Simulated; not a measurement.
# SiNH3 (triplet): correlated methods under varied settings at distance N1–H4 along a hydrogen transfer = 1.276 Å

What do other methods and options give for SiNH3 (triplet) at this geometry, and how long do they take?

Computed with an electronic-structure code, Gaussian basis. Level: the settings change from run to run.

8 further runs of the same task are left out: 2 for a mislabelled method, 3 that didn't finish, 3 set aside as unsound or not needed.

**1. The geometry**

The geometry derives from fragments relaxed apart (PBE0/def2-TZVP) and kept rigid, so it is no stationary point. A hydrogen atom is moved between rigid fragments.

5 atoms, charge 0, spin multiplicity 3.

Atoms are counted from 1 here; the program's logs count them from 0.

Bond lengths: N1–H2 1.012 Å, N1–H3 1.012 Å, N1–H4 1.276 Å, H4–Si5 1.545 Å. Angles: H2–N1–H3 107.1°, H2–N1–H4 107.1°, H3–N1–H4 107.1°, N1–H4–Si5 180.0°.

**2. HF/cc-pVDZ**

in.yaml

```yaml
crystal:
  periodic: [false, false, false]
  atoms:
    - {symbol: N, position_ang: [-1.771345, -0.012635, -0.019666]}
    - {symbol: H, position_ang: [-2.068625, 0.955198, -0.019665]}
    - {symbol: H, position_ang: [-2.068624, -0.414934, 0.860594]}
    - {symbol: H, position_ang: [-0.495345, -0.012635, -0.019666]}
    - {symbol: Si, position_ang: [1.049655, -0.012634, -0.019666]}
basis:
  gaussian: {orbitals: cc-pVDZ}
magnetization: {spin_polarized: false, initial_magnetization: 2}
hamiltonian: {xc: hf}
output: {orbitals: {seedname: orbitals}}
```

The run is started by

```sh
$ dft run in.yaml --threads 1 --pin off --events-out ev --progress --plain --max-ram 2393MiB
```

What it wrote:

```text
Functional definition: HF
  name "HF"
  cite "Fock, Z. Phys. 61, 126 (1930) doi:10.1007/BF01340294"
  parent pbe
  exchange = exact_x
  correlation = 0
451 factors; integrals over basis functions are off by at most 1.2e-3 eV
mean field evaluation 1: about -9383.8588 eV, gradient 3.0e1 eV
mean field evaluation 2: about -9383.8595 eV, gradient 3.0e1 eV
mean field evaluation 4: about -9386.5536 eV, gradient 2.1e0 eV
mean field evaluation 8: about -9386.5952 eV, gradient 3.1e-2 eV
mean field evaluation 16: about -9386.5953 eV, gradient 2.9e-6 eV
mean field evaluation 32: about -9386.5277 eV, gradient 1.8e-1 eV
mean field evaluation 64: about -9386.7782 eV, gradient 1.7e0 eV
mean field evaluation 96: about -9379.6721 eV, gradient 5.4e0 eV
mean field evaluation 128: about -9386.7773 eV, gradient 4.0e-1 eV
mean field evaluation 160: about -9386.4961 eV, gradient 1.3e0 eV
mean field -9386.82294803 eV, -344.9593807231 hartree, gradient 2.0e-6 eV, S^2 2.000000; 5 other end points of the search recorded, 0 dependent functions left out
reference -9386.82294803 eV, -344.9593807231 hartree; 13, 11 occupied and 34, 36 virtual orbitals, 451 factors
Total energy: -9386.82294803 eV, -344.9593807231 hartree
```

It took 1.2 s on 1 thread of Arm Neoverse V1, shared host.

**3. BCCD on UHF/STO-3G**

Changes to in.yaml since step 2:

```diff
@@ -9,5 +9,6 @@
 basis:
-  gaussian: {orbitals: cc-pVDZ}
-magnetization: {spin_polarized: false, initial_magnetization: 2}
-hamiltonian: {xc: hf}
-output: {orbitals: {seedname: orbitals}}
+  gaussian: {orbitals: STO-3G}
+magnetization: {spin_polarized: true, initial_magnetization: 2}
+correlation: {method: bccd, electrons: all}
+accuracy: high
+output: {forces: true}
```

The command is unchanged.

What it wrote:

```text
Functional definition: HF
  name "HF"
  cite "Fock, Z. Phys. 61, 126 (1930) doi:10.1007/BF01340294"
  parent pbe
  exchange = exact_x
  correlation = 0
270 factors; integrals over basis functions are off by at most 1.4e-8 eV
mean field evaluation 1: about -9274.1515 eV, gradient 1.3e1 eV
mean field evaluation 2: about -9274.2263 eV, gradient 1.3e1 eV
mean field evaluation 4: about -9275.4364 eV, gradient 1.5e0 eV
mean field evaluation 8: about -9275.4752 eV, gradient 2.2e-2 eV
mean field evaluation 16: about -9275.2436 eV, gradient 4.0e0 eV
mean field evaluation 32: about -9275.4752 eV, gradient 8.8e-5 eV
mean field evaluation 64: about -9274.9609 eV, gradient 9.9e-2 eV
mean field evaluation 96: about -9270.9744 eV, gradient 2.0e0 eV
mean field evaluation 128: about -9270.2042 eV, gradient 6.6e0 eV
mean field evaluation 160: about -9275.4588 eV, gradient 5.3e-4 eV
mean field evaluation 192: about -9261.9862 eV, gradient 7.8e-4 eV
mean field evaluation 224: about -9260.7473 eV, gradient 5.4e0 eV
mean field evaluation 256: about -9275.4211 eV, gradient 1.5e0 eV
mean field evaluation 288: about -9260.5050 eV, gradient 7.0e-2 eV
mean field evaluation 320: about -9274.9599 eV, gradient 1.6e-1 eV
mean field evaluation 352: about -9275.3852 eV, gradient 1.3e-1 eV
mean field -9275.47518255 eV, -340.8674258160 hartree, gradient 2.8e-8 eV, S^2 2.029260; 17 other end points of the search recorded, 0 dependent functions left out
determinant -9275.47518255 eV, -340.8674258160 hartree, with singles and doubles -9277.91916597 eV, -340.9572405500 hartree
determinant -9275.45883123 eV, -340.8668249159 hartree, with singles and doubles -9277.90051428 eV, -340.9565551131 hartree
determinant -9274.95847088 eV, -340.8484370121 hartree, with singles and doubles -9277.62318092 eV, -340.9463632999 hartree
determinant -9274.89228160 eV, -340.8460046009 hartree, with singles and doubles -9277.67405838 eV, -340.9482330120 hartree
determinant -9270.69279750 eV, -340.6916764068 hartree, with singles and doubles -9273.04582734 eV, -340.7781486587 hartree
determinant -9275.47518255 eV, -340.8674258160 hartree, with singles and doubles -9277.91937858 eV, -340.9572483632 hartree
determinant -9275.45883123 eV, -340.8668249159 hartree, with singles and doubles -9277.90036658 eV, -340.9565496850 hartree
determinant -9274.95847088 eV, -340.8484370121 hartree, with singles and doubles -9277.63428578 eV, -340.9467713962 hartree
determinant -9274.89228160 eV, -340.8460046009 hartree, with singles and doubles -9277.64068454 eV, -340.9470065462 hartree
reference -9275.47518255 eV, -340.8674258160 hartree; 13, 11 occupied and 4, 6 virtual orbitals, 270 factors
second order -1.69397109 eV of doubles, -0.00000000 eV of singles
cycle   1  -2.44282834 eV  change    1.4e-3 eV  update   3.2e-3
cycle   2  -2.44129442 eV  change    1.5e-3 eV  update   1.2e-3
cycle   3  -2.44105938 eV  change    2.4e-4 eV  update   5.5e-4
cycle   4  -2.44131453 eV  change   -2.6e-4 eV  update   2.0e-4
cycle   5  -2.44138673 eV  change   -7.2e-5 eV  update   9.5e-5
cycle   6  -2.44140170 eV  change   -1.5e-5 eV  update   5.5e-5
cycle   7  -2.44138347 eV  change    1.8e-5 eV  update   3.6e-5
cycle   8  -2.44137266 eV  change    1.1e-5 eV  update   2.6e-5
cycle   9  -2.44137091 eV  change    1.8e-6 eV  update   1.9e-5
cycle  10  -2.44137420 eV  change   -3.3e-6 eV  update   1.5e-5
cycle  11  -2.44137856 eV  change   -4.4e-6 eV  update   1.2e-5
cycle  12  -2.44137898 eV  change   -4.2e-7 eV  update   1.0e-5
cycle  13  -2.44137682 eV  change    2.2e-6 eV  update   8.4e-6
cycle  14  -2.44137583 eV  change    9.9e-7 eV  update   6.7e-6
cycle  15  -2.44137694 eV  change   -1.1e-6 eV  update   4.2e-6
cycle  16  -2.44137725 eV  change   -3.1e-7 eV  update   1.8e-6
cycle  17  -2.44137708 eV  change    1.7e-7 eV  update   9.4e-7
cycle  18  -2.44137699 eV  change    9.3e-8 eV  update   3.6e-7
cycle  19  -2.44137706 eV  change   -7.6e-8 eV  update   1.9e-7
cycle  20  -2.44137711 eV  change   -4.3e-8 eV  update   8.8e-8
cycle  21  -2.44137709 eV  change    1.8e-8 eV  update   3.9e-8
cycle  22  -2.44137706 eV  change    3.0e-8 eV  update   2.5e-8
cycle  23  -2.44137692 eV  change    1.4e-7 eV  update   4.5e-8
cycle  24  -2.44137685 eV  change    6.3e-8 eV  update   2.0e-8
cycle  25  -2.44137685 eV  change    8.0e-9 eV  update   7.3e-9
cycle  26  -2.44137685 eV  change   -1.1e-9 eV  update   2.7e-9
the calculation of the forces begins
Total energy: -9277.91655940 eV, -340.9571447603 hartree
Atom 0 at    -1.771345    -0.012635    -0.019666 Å, force     1.357752    -2.538077    -3.950544 eV/Å
Atom 1 at    -2.068625     0.955198    -0.019665 Å, force    -0.532701     2.766235     0.696182 eV/Å
Atom 2 at    -2.068624    -0.414934     0.860594 Å, force    -0.532700    -0.516653     2.805316 eV/Å
Atom 3 at    -0.495345    -0.012635    -0.019666 Å, force    -3.692500     0.288898     0.449675 eV/Å
Atom 4 at     1.049655    -0.012634    -0.019666 Å, force     3.400148    -0.000403    -0.000630 eV/Å
Dipole moment:     0.307290     0.160583     0.249949 e Å
```

It took 3.2 s on 1 thread of Arm Neoverse V1, shared host.

From the report: ⟨S²⟩ of the determinant 2.029 (pure triplet: 2.00); correlation -2.4414 eV; largest double amplitude 0.07.

**4. CISD/cc-pVDZ**

Changes to in.yaml since step 3:

```diff
@@ -9,6 +9,5 @@
 basis:
-  gaussian: {orbitals: STO-3G}
-magnetization: {spin_polarized: true, initial_magnetization: 2}
-correlation: {method: bccd, electrons: all}
+  gaussian: {orbitals: cc-pVDZ}
+magnetization: {spin_polarized: false, initial_magnetization: 2}
+correlation: {active_space: {ras: {orbitals: [5, 2, 34], electrons: 12, max_holes: 2, max_particles: 2}, fixed_orbitals: true}}
 accuracy: high
-output: {forces: true}
```

The command is unchanged.

What it wrote:

```text
Functional definition: HF
  name "HF"
  cite "Fock, Z. Phys. 61, 126 (1930) doi:10.1007/BF01340294"
  parent pbe
  exchange = exact_x
  correlation = 0
1008 factors; integrals over basis functions are off by at most 3.6e-9 eV
mean field evaluation 1: about -9383.8570 eV, gradient 3.0e1 eV
mean field evaluation 2: about -9383.8585 eV, gradient 3.0e1 eV
mean field evaluation 4: about -9386.5538 eV, gradient 2.1e0 eV
mean field evaluation 8: about -9386.5953 eV, gradient 3.1e-2 eV
mean field evaluation 16: about -9386.5953 eV, gradient 2.9e-8 eV
mean field evaluation 32: about -9382.9302 eV, gradient 1.5e-8 eV
mean field evaluation 64: about -9386.2542 eV, gradient 4.2e0 eV
mean field evaluation 96: about -9386.5275 eV, gradient 3.7e-5 eV
mean field evaluation 128: about -9386.7160 eV, gradient 1.2e0 eV
mean field evaluation 160: about -9386.5950 eV, gradient 4.9e-2 eV
mean field -9386.82300066 eV, -344.9593826570 hartree, gradient 4.6e-8 eV, S^2 2.000000; 14 other end points of the search recorded, 0 dependent functions left out
reference -9386.82300066 eV, -344.9593826570 hartree; 13, 11 occupied and 34, 36 virtual orbitals, 1008 factors
state -9394.03696669 eV, -345.2244910188 hartree
Total energy: -9394.03696669 eV, -345.2244910188 hartree
```

Run time: 7.5 s. Hardware: 1 thread of Arm Neoverse V1, shared host.

From the report: 127,368 determinants.

**5. MP2 on ROHF/cc-pVDZ**

Changes to in.yaml since step 4:

```diff
@@ -11,3 +11,2 @@
 magnetization: {spin_polarized: false, initial_magnetization: 2}
-correlation: {active_space: {ras: {orbitals: [5, 2, 34], electrons: 12, max_holes: 2, max_particles: 2}, fixed_orbitals: true}}
-accuracy: high
+correlation: {method: mp2, electrons: all}
```

The command is unchanged.

What it wrote:

```text
Functional definition: HF
  name "HF"
  cite "Fock, Z. Phys. 61, 126 (1930) doi:10.1007/BF01340294"
  parent pbe
  exchange = exact_x
  correlation = 0
451 factors; integrals over basis functions are off by at most 1.2e-3 eV
mean field evaluation 1: about -9383.8588 eV, gradient 3.0e1 eV
mean field evaluation 2: about -9383.8595 eV, gradient 3.0e1 eV
mean field evaluation 4: about -9386.5536 eV, gradient 2.1e0 eV
mean field evaluation 8: about -9386.5952 eV, gradient 3.1e-2 eV
mean field evaluation 16: about -9381.8533 eV, gradient 2.3e0 eV
mean field evaluation 32: about -9386.8229 eV, gradient 3.5e-2 eV
mean field evaluation 64: about -9386.5151 eV, gradient 7.1e-1 eV
mean field evaluation 96: about -9386.5374 eV, gradient 4.0e0 eV
mean field evaluation 128: about -9386.5949 eV, gradient 4.7e-2 eV
mean field -9386.82294803 eV, -344.9593807231 hartree, gradient 2.4e-6 eV, S^2 2.000000; 14 other end points of the search recorded, 0 dependent functions left out
mean field evaluation 160: about -9386.9128 eV, gradient 7.9e-2 eV
mean field evaluation 192: about -9386.6613 eV, gradient 3.8e0 eV
mean field evaluation 224: about -9386.8581 eV, gradient 2.8e-1 eV
mean field evaluation 256: about -9387.0189 eV, gradient 1.2e-1 eV
reference -9386.82294803 eV, -344.9593807231 hartree; 13, 11 occupied and 34, 36 virtual orbitals, 451 factors
second order -7.14486193 eV of doubles, -0.07796763 eV of singles
Total energy: -9394.04577760 eV, -345.2248148137 hartree
```

Wall time 3.8 s (1 thread of Arm Neoverse V1, shared host).

**6. BCCD on ROHF/def2-mTZVP**

Changes to in.yaml since step 5:

```diff
@@ -9,4 +9,4 @@
 basis:
-  gaussian: {orbitals: cc-pVDZ}
+  gaussian: {orbitals: def2-mTZVP}
 magnetization: {spin_polarized: false, initial_magnetization: 2}
-correlation: {method: mp2, electrons: all}
+correlation: {method: bccd, electrons: valence}
```

Launched as before.

What it wrote:

```text
Functional definition: HF
  name "HF"
  cite "Fock, Z. Phys. 61, 126 (1930) doi:10.1007/BF01340294"
  parent pbe
  exchange = exact_x
  correlation = 0
445 factors; integrals over basis functions are off by at most 1.1e-3 eV
mean field evaluation 1: about -9383.4958 eV, gradient 3.4e1 eV
mean field evaluation 2: about -9383.4969 eV, gradient 3.4e1 eV
mean field evaluation 4: about -9386.8591 eV, gradient 2.3e0 eV
mean field evaluation 8: about -9386.9033 eV, gradient 2.3e-1 eV
mean field evaluation 16: about -9386.9055 eV, gradient 8.6e-7 eV
mean field evaluation 32: about -9386.9054 eV, gradient 7.9e-3 eV
mean field evaluation 64: about -9387.0745 eV, gradient 3.2e-4 eV
mean field evaluation 96: about -9386.8333 eV, gradient 8.3e-4 eV
mean field evaluation 128: about -9386.9787 eV, gradient 6.8e-1 eV
mean field evaluation 160: about -9386.8333 eV, gradient 3.0e-4 eV
mean field evaluation 192: about -9386.8333 eV, gradient 3.8e-2 eV
mean field evaluation 224: about -9381.1750 eV, gradient 8.8e-2 eV
mean field evaluation 256: about -9385.4696 eV, gradient 8.7e0 eV
mean field evaluation 288: about -9383.2107 eV, gradient 4.7e-1 eV
mean field evaluation 320: about -9381.3066 eV, gradient 9.4e-1 eV
mean field evaluation 352: about -9381.4999 eV, gradient 2.6e-4 eV
mean field evaluation 384: about -9386.9054 eV, gradient 7.9e-3 eV
mean field evaluation 416: about -9383.1877 eV, gradient 1.3e-1 eV
mean field evaluation 448: about -9381.2965 eV, gradient 5.3e-1 eV
mean field evaluation 480: about -9383.5474 eV, gradient 1.1e1 eV
mean field evaluation 512: about -9383.7300 eV, gradient 3.2e-1 eV
mean field evaluation 544: about -9383.1883 eV, gradient 3.9e-2 eV
mean field -9387.07450203 eV, -344.9686251619 hartree, gradient 1.5e-6 eV, S^2 2.000000; 17 other end points of the search recorded, 0 dependent functions left out
mean field evaluation 576: about -9386.9820 eV, gradient 3.5e0 eV
mean field evaluation 608: about -9387.1300 eV, gradient 4.2e-1 eV
mean field evaluation 640: about -9387.1257 eV, gradient 2.9e-4 eV
determinant -9387.07450203 eV, -344.9686251619 hartree, with singles and doubles -9394.48424752 eV, -345.2409282862 hartree
determinant -9386.90545317 eV, -344.9624127310 hartree, with singles and doubles -9394.34381125 eV, -345.2357673483 hartree
determinant -9386.88683853 eV, -344.9617286555 hartree, with singles and doubles -9394.37785642 eV, -345.2370184853 hartree
determinant -9386.83331437 eV, -344.9597616790 hartree, with singles and doubles -9394.25381550 eV, -345.2324600655 hartree
determinant -9383.73303830 eV, -344.8458286346 hartree, with singles and doubles -9390.67888943 eV, -345.1010839559 hartree
determinant -9383.72493652 eV, -344.8455308997 hartree, with singles and doubles -9390.66417501 eV, -345.1005432110 hartree
determinant -9383.18852289 eV, -344.8258180627 hartree, with singles and doubles -9390.09130964 eV, -345.0794907967 hartree
determinant -9387.07450203 eV, -344.9686251619 hartree, with singles and doubles -9394.48822648 eV, -345.2410745102 hartree
determinant -9386.90545317 eV, -344.9624127310 hartree, with singles and doubles -9394.32215993 eV, -345.2349716772 hartree
determinant -9386.88683853 eV, -344.9617286555 hartree, with singles and doubles -9394.33862502 eV, -345.2355767581 hartree
determinant -9386.83331437 eV, -344.9597616790 hartree, with singles and doubles -9394.25312675 eV, -345.2324347545 hartree
6 core orbitals not correlated: weight in the atoms' cores, before any rotation towards them, 1.000 or more for the frozen orbitals, at most 0.000 for the correlated occupied ones
reference -9387.07450203 eV, -344.9686251619 hartree; 7, 5 occupied and 37, 39 virtual orbitals, 445 factors
second order -6.50997740 eV of doubles, -0.07612068 eV of singles
cycle   1  -7.39994963 eV  change    1.4e-2 eV  update   1.4e-2
cycle   2  -7.39987644 eV  change    7.3e-5 eV  update   5.2e-3
cycle   3  -7.39724637 eV  change    2.6e-3 eV  update   2.6e-3
cycle   4  -7.39444272 eV  change    2.8e-3 eV  update   1.6e-3
cycle   5  -7.39497013 eV  change   -5.3e-4 eV  update   1.0e-3
cycle   6  -7.39501270 eV  change   -4.3e-5 eV  update   6.5e-4
cycle   7  -7.39496035 eV  change    5.2e-5 eV  update   3.9e-4
cycle   8  -7.39496389 eV  change   -3.5e-6 eV  update   2.9e-4
cycle   9  -7.39499310 eV  change   -2.9e-5 eV  update   2.5e-4
cycle  10  -7.39496668 eV  change    2.6e-5 eV  update   2.3e-4
cycle  11  -7.39508454 eV  change   -1.2e-4 eV  update   2.2e-4
cycle  12  -7.39514390 eV  change   -5.9e-5 eV  update   1.8e-4
cycle  13  -7.39527595 eV  change   -1.3e-4 eV  update   1.1e-4
cycle  14  -7.39530206 eV  change   -2.6e-5 eV  update   5.3e-5
cycle  15  -7.39529546 eV  change    6.6e-6 eV  update   2.4e-5
cycle  16  -7.39530729 eV  change   -1.2e-5 eV  update   1.1e-5
Total energy: -9394.46980931 eV, -345.2403976920 hartree
```

It took 16 s on 1 thread of Arm Neoverse V1, shared host.

From the report: correlation -7.3953 eV; largest double amplitude 0.09.

**7. CCSD(T) on ROHF/STO-3G**

Changes to in.yaml since step 6:

```diff
@@ -9,4 +9,5 @@
 basis:
-  gaussian: {orbitals: def2-mTZVP}
+  gaussian: {orbitals: STO-3G}
 magnetization: {spin_polarized: false, initial_magnetization: 2}
-correlation: {method: bccd, electrons: valence}
+correlation: {method: ccsd_t, electrons: outside_noble_gas}
+accuracy: high
```

The command is unchanged.

What it wrote:

```text
Functional definition: HF
  name "HF"
  cite "Fock, Z. Phys. 61, 126 (1930) doi:10.1007/BF01340294"
  parent pbe
  exchange = exact_x
  correlation = 0
270 factors; integrals over basis functions are off by at most 1.4e-8 eV
mean field evaluation 1: about -9274.0592 eV, gradient 1.7e1 eV
mean field evaluation 2: about -9274.1321 eV, gradient 1.7e1 eV
mean field evaluation 4: about -9275.2401 eV, gradient 7.6e-1 eV
mean field evaluation 8: about -9275.2461 eV, gradient 2.9e-3 eV
mean field evaluation 16: about -9275.1718 eV, gradient 1.8e-1 eV
mean field evaluation 32: about -9275.2461 eV, gradient 8.0e-8 eV
mean field evaluation 64: about -9275.2405 eV, gradient 5.8e-2 eV
mean field evaluation 96: about -9275.2456 eV, gradient 2.1e-1 eV
mean field evaluation 128: about -9268.9889 eV, gradient 2.4e0 eV
mean field evaluation 160: about -9274.8021 eV, gradient 8.2e-4 eV
mean field evaluation 192: about -9275.2461 eV, gradient 6.7e-4 eV
mean field -9275.24611684 eV, -340.8590078062 hartree, gradient 2.7e-8 eV, S^2 2.000000; 12 other end points of the search recorded, 0 dependent functions left out
mean field evaluation 224: about -9275.4750 eV, gradient 1.2e-1 eV
mean field evaluation 256: about -9275.4748 eV, gradient 5.6e-3 eV
mean field evaluation 288: about -9274.9170 eV, gradient 1.3e0 eV
determinant -9275.24611684 eV, -340.8590078062 hartree, with singles and doubles -9277.86009385 eV, -340.9550696894 hartree
determinant -9275.22964211 eV, -340.8584023711 hartree, with singles and doubles -9277.84158606 eV, -340.9543895410 hartree
determinant -9274.80207232 eV, -340.8426894709 hartree, with singles and doubles -9277.59153445 eV, -340.9452003138 hartree
determinant -9275.24611684 eV, -340.8590078062 hartree, with singles and doubles -9277.86052830 eV, -340.9550856551 hartree
determinant -9275.22964211 eV, -340.8584023711 hartree, with singles and doubles -9277.84156200 eV, -340.9543886564 hartree
determinant -9274.80207232 eV, -340.8426894709 hartree, with singles and doubles -9277.59033459 eV, -340.9451562197 hartree
6 core orbitals not correlated: weight in the atoms' cores, before any rotation towards them, 1.000 or more for the frozen orbitals, at most 0.000 for the correlated occupied ones
reference -9275.24611684 eV, -340.8590078062 hartree; 7, 5 occupied and 4, 6 virtual orbitals, 270 factors
second order -1.77413491 eV of doubles, -0.10360753 eV of singles
cycle   1  -2.61441209 eV  change   -6.3e-7 eV  update   2.9e-6
cycle   2  -2.61441206 eV  change    2.8e-8 eV  update   2.1e-6
cycle   3  -2.61441207 eV  change   -1.2e-8 eV  update   1.5e-6
cycle   4  -2.61441208 eV  change   -4.6e-9 eV  update   8.8e-7
cycle   5  -2.61441215 eV  change   -7.1e-8 eV  update   6.4e-7
cycle   6  -2.61441214 eV  change    8.3e-9 eV  update   4.7e-7
cycle   7  -2.61441206 eV  change    8.4e-8 eV  update   3.8e-7
cycle   8  -2.61441205 eV  change    1.0e-8 eV  update   3.3e-7
cycle   9  -2.61441210 eV  change   -4.9e-8 eV  update   2.8e-7
cycle  10  -2.61441213 eV  change   -3.9e-8 eV  update   2.4e-7
cycle  11  -2.61441220 eV  change   -6.7e-8 eV  update   2.0e-7
cycle  12  -2.61441217 eV  change    2.9e-8 eV  update   1.3e-7
cycle  13  -2.61441219 eV  change   -2.3e-8 eV  update   7.0e-8
cycle  14  -2.61441216 eV  change    3.1e-8 eV  update   3.7e-8
cycle  15  -2.61441212 eV  change    4.0e-8 eV  update   2.4e-8
cycle  16  -2.61441186 eV  change    2.7e-7 eV  update   6.3e-8
cycle  17  -2.61441178 eV  change    7.9e-8 eV  update   2.4e-8
cycle  18  -2.61441178 eV  change   -4.0e-9 eV  update   7.3e-9
cycle  19  -2.61441179 eV  change   -4.9e-9 eV  update   4.1e-9
cycle  20  -2.61441179 eV  change   -1.5e-9 eV  update   2.7e-9
cycle  21  -2.61441179 eV  change  -3.1e-10 eV  update   1.4e-9
perturbative correction -0.01512407 eV, -0.0005557992 hartree
Total energy: -9277.87565269 eV, -340.9556414665 hartree
```

It took 1 s on 1 thread of Arm Neoverse V1, shared host.

From the report: correlation -2.6295 eV; T1 0.020; largest double amplitude 0.07.

[end of part 1 of 2]
